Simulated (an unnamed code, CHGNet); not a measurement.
## Ladder of methods for the formation enthalpy of pyrite RuS2

Reference value: -0.711 ± 0.07 eV/atom (measured, 298 K, copied from a table, unchecked, no zero-point or thermal correction; as tabulated in Wang et al. (2021), doi:10.1038/s41598-021-94550-5).

Task: What do CHGNet-r²SCAN, LDA, PBE, PBEsol give, and how far is each from the reference?

Result: 
```json
[
 {"level (code)": "CHGNet-r²SCAN", "value (eV/atom)": "-0.706", "difference (eV/atom)": "+0.005"},
 {"level (code)": "LDA (unnamed code)", "value (eV/atom)": "-0.774", "difference (eV/atom)": "-0.063"},
 {"level (code)": "PBE (unnamed code)", "value (eV/atom)": "-0.565", "difference (eV/atom)": "+0.146"},
 {"level (code)": "PBEsol (unnamed code)", "value (eV/atom)": "-0.707", "difference (eV/atom)": "+0.004"}
]
```

Any of these levels can be the nearest once the reference is moved by up to 0.144 eV/atom (a margin picked here for doubts on the reference and the settings, and for temperature and zero-point motion) and values within 0.010 eV/atom count as equal. Within the reference's own bar: CHGNet-r²SCAN, LDA, PBEsol.

The reference isn't brought to a static lattice, while the calculations are for one, so the differences are not the levels' errors alone.  Each level is taken at its own relaxed cell. The unnamed code's density-functional and Hartree–Fock values are scalar-relativistic unless marked +SOC, with PAW data made under PBE.

Machine-learned potentials (CHGNet-r²SCAN) are trained on DFT data: a solid inside that data is no test of them.

Differences are worked out from the printed values.

The unnamed code is a first-principles code.
